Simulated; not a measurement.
Question: AlCo (CsCl type, space group No. 221) is relaxed with plane-wave PAW PBE. What lattice parameters of the conventional cell result?

Answer: a = 2.852 Å.

Measured, for comparison: a (Å) 2.861 [room temperature; as given in arXiv:1910.09660] against 2.852. The calculation is for a static lattice.

Space group Pm-3m (CsCl type). The cell was relaxed with PBE under the symmetry of its start. The workflow began spin-polarised and lost its moments. The cell computed holds one magnetic atom, so no antiferromagnetic order was within reach.

Potentials: the earlier of the program's two PAW sets.
